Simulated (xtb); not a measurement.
xtb input (GFN1-xTB):

```bash
xtb mol.xyz --gfn 1 --sp --chrg 1 --uhf 0
```
mol.xyz:
```
10

O      0.44187469     1.33485861     0.12974526
C     -0.05433681     0.28429606     0.03240259
N      1.01706973    -0.94595571    -0.13354246
C     -1.45221658    -0.19963021     0.02418072
H      0.82672373    -1.72574334     0.50046318
H     -2.11892134     0.65910120     0.05169695
H     -1.64770358    -0.79921607    -0.86796571
H     -1.63131075    -0.83031322     0.89974415
H      1.94584384    -0.56465997     0.06579244
H      1.01020268    -1.30434259    -1.09239559
```

Output:

```
           -------------------------------------------------
          |                Calculation Setup                |
           -------------------------------------------------

           -------------------------------------------------
          |                 G F N 1 - x T B                 |
           -------------------------------------------------

        Reference                      10.1021/acs.jctc.7b00118
      * Hamiltonian:
        H0-scaling (s, p, d)           1.850000    2.250000    2.000000
        zeta-weighting                 0.000000
      * Dispersion:
        s8                             2.400000
        a1                             0.630000
        a2                             5.000000
        s9                             0.000000
      * Repulsion:
        kExp                           1.500000
        rExp                           1.000000
      * Coulomb:
        alpha                          2.000000
        third order                    atomic
        anisotropic                    false
      * Halogen bond correction:
        rad-scale                      1.300000
        damping                        0.440000

          ...................................................
          :                      SETUP                      :
          :.................................................:
          :  # basis functions                  28          :
          :  # atomic orbitals                  28          :
          :  # shells                           20          :
          :  # electrons                        24          :
          :  # halogen bonds                     0          :
          :  max. iterations                   250          :
          :  Hamiltonian                  GFN1-xTB          :
          :  restarted?                      false          :
          :  GBSA solvation                  false          :
          :  PC potential                    false          :
          :  electronic temp.          300.0000000     K    :
          :  accuracy                    1.0000000          :
          :  -> integral cutoff          0.2500000E+02      :
          :  -> integral neglect         0.1000000E-07      :
          :  -> SCF convergence          0.1000000E-05 Eh   :
          :  -> wf. convergence          0.2000000E-04 e    :
          :  Broyden damping             0.4000000          :
          :  net charge                          1          :
          :  unpaired electrons                  0          :
          ...................................................

 iter      E             dE          RMSdq      gap      omega  full diag
   1    -14.9547361 -0.149547E+02  0.698E+00    5.82       0.0  T
   2    -15.0561981 -0.101462E+00  0.407E+00    5.02       1.0  T
   3    -15.0591656 -0.296744E-02  0.201E+00    5.66       1.0  T
   4    -15.0672903 -0.812478E-02  0.267E-01    5.37       1.0  T
   5    -15.0676394 -0.349047E-03  0.537E-02    5.40       1.0  T
   6    -15.0676510 -0.116425E-04  0.166E-02    5.39       1.9  T
   7    -15.0676543 -0.330866E-05  0.151E-03    5.39      20.9  T
   8    -15.0676543 -0.269919E-08  0.699E-04    5.39      45.2  T
   9    -15.0676544 -0.603728E-08  0.248E-04    5.39     127.3  T
  10    -15.0676544 -0.554365E-09  0.299E-05    5.39    1056.6  T
  11    -15.0676544 -0.710365E-11  0.793E-06    5.39    3988.1  T

   *** convergence criteria satisfied after 11 iterations ***

         #    Occupation            Energy/Eh            Energy/eV
      -------------------------------------------------------------
         1        2.0000           -1.0739737             -29.2243
       ...           ...                  ...                  ...
         6        2.0000           -0.8472133             -23.0538
         7        2.0000           -0.8389724             -22.8296
         8        2.0000           -0.8290091             -22.5585
         9        2.0000           -0.7888058             -21.4645
        10        2.0000           -0.7466452             -20.3173
        11        2.0000           -0.7381844             -20.0870
        12        2.0000           -0.7154107             -19.4673 (HOMO)
        13                         -0.5172677             -14.0756 (LUMO)
        14                         -0.4085402             -11.1169
        15                         -0.3719125             -10.1203
        16                         -0.3423438              -9.3156
        17                         -0.3341707              -9.0932
       ...                                ...                  ...
        28                          0.6218429              16.9212
      -------------------------------------------------------------
                  HL-Gap            0.1981431 Eh            5.3917 eV
             Fermi-level           -0.6163392 Eh          -16.7714 eV

 SCC (total)                   0 d,  0 h,  0 min,  0.010 sec
 SCC setup                      ...        0 min,  0.000 sec (  1.699%)
 Dispersion                     ...        0 min,  0.000 sec (  0.760%)
 classical contributions        ...        0 min,  0.000 sec (  0.338%)
 integral evaluation            ...        0 min,  0.002 sec ( 23.886%)
 iterations                     ...        0 min,  0.003 sec ( 30.229%)
 molecular gradient             ...        0 min,  0.004 sec ( 40.197%)
 printout                       ...        0 min,  0.000 sec (  2.708%)

         :::::::::::::::::::::::::::::::::::::::::::::::::::::
         ::                     SUMMARY                     ::
         :::::::::::::::::::::::::::::::::::::::::::::::::::::
         :: total energy             -14.896345866018 Eh    ::
         :: gradient norm              0.019822804574 Eh/a0 ::
         :: HOMO-LUMO gap              5.391747538065 eV    ::
         ::.................................................::
         :: SCC energy               -15.067654354212 Eh    ::
         :: -> electrostatic           0.167794258271 Eh    ::
         :: repulsion energy           0.173823096145 Eh    ::
         :: dispersion energy         -0.002514607951 Eh    ::
         :: halogen bond corr.         0.000000000000 Eh    ::
         :: add. restraining           0.000000000000 Eh    ::
         :: total charge               1.000000000000 e     ::
         :::::::::::::::::::::::::::::::::::::::::::::::::::::

           -------------------------------------------------
          |                Property Printout                |
           -------------------------------------------------

    * Orbital Energies and Occupations

         #    Occupation            Energy/Eh            Energy/eV
      -------------------------------------------------------------
         1        2.0000           -1.0739737             -29.2243
         2        2.0000           -1.0478176             -28.5126
         3        2.0000           -0.9126045             -24.8332
         4        2.0000           -0.8810051             -23.9734
         5        2.0000           -0.8656155             -23.5546
         6        2.0000           -0.8472133             -23.0538
         7        2.0000           -0.8389724             -22.8296
         8        2.0000           -0.8290091             -22.5585
         9        2.0000           -0.7888058             -21.4645
        10        2.0000           -0.7466452             -20.3173
        11        2.0000           -0.7381844             -20.0870
        12        2.0000           -0.7154107             -19.4673 (HOMO)
        13                         -0.5172677             -14.0756 (LUMO)
        14                         -0.4085402             -11.1169
        15                         -0.3719125             -10.1203
Note: The following floating-point exceptions are signalling: IEEE_DENORMAL
normal termination of xtb
        16                         -0.3423438              -9.3156
        17                         -0.3341707              -9.0932
        18                         -0.3174982              -8.6396
        19                         -0.2770984              -7.5402
        20                         -0.2646016              -7.2002
        21                         -0.0848038              -2.3076
        22                         -0.0472581              -1.2860
        23                         -0.0387336              -1.0540
       ...                                ...                  ...
        28                          0.6218429              16.9212
      -------------------------------------------------------------
                  HL-Gap            0.1981431 Eh            5.3917 eV
             Fermi-level           -0.6163392 Eh          -16.7714 eV

  Mulliken/CM5 charges         n(s)   n(p)   n(d)
     1O    -0.33571 -0.38601   1.705  4.630  0.000
     2C     0.51373  0.56977   1.076  2.410  0.000
     3N    -0.30800 -0.88733   1.476  3.832  0.000
     4C    -0.11800 -0.25708   1.029  3.089  0.000
     5H     0.29075  0.47285   0.709  0.000  0.000
     6H     0.13451  0.18945   0.865  0.000  0.000
     7H     0.10582  0.16009   0.894  0.000  0.000
     8H     0.11296  0.16686   0.887  0.000  0.000
     9H     0.30839  0.49378   0.692  0.000  0.000
    10H     0.29554  0.47762   0.704  0.000  0.000

Wiberg/Mayer (AO) data.
largest (>0.10) Wiberg bond orders for each atom

 ---------------------------------------------------------------------------
     #   Z sym  total        # sym  WBO       # sym  WBO       # sym  WBO
 ---------------------------------------------------------------------------
     1   8 O    2.218 --     2 C    1.996
     2   6 C    3.796 --     1 O    1.996     4 C    1.042     3 N    0.704
     3   7 N    3.527 --     5 H    0.901    10 H    0.897     9 H    0.890
                             2 C    0.704
     4   6 C    3.969 --     2 C    1.042     6 H    0.955     7 H    0.948
                             8 H    0.938
     5   1 H    0.916 --     3 N    0.901
     6   1 H    0.981 --     4 C    0.955
     7   1 H    0.988 --     4 C    0.948
     8   1 H    0.986 --     4 C    0.938
     9   1 H    0.910 --     3 N    0.890
    10   1 H    0.914 --     3 N    0.897
 ---------------------------------------------------------------------------

Topologies differ in total number of bonds
Writing topology from bond orders to xtbtopo.mol

 dipole moment from electron density (au)
     X       Y       Z
   0.5415  -2.5404  -0.2933  total (Debye):    6.644

           -------------------------------------------------
          | TOTAL ENERGY              -14.896345866018 Eh   |
          | GRADIENT NORM               0.019822804574 Eh/α |
          | HOMO-LUMO GAP               5.391747538065 eV   |
           -------------------------------------------------

------------------------------------------------------------------------
------------------------------------------------------------------------
 total:
 SCF:
```

It need not be the lowest isomer of its formula.
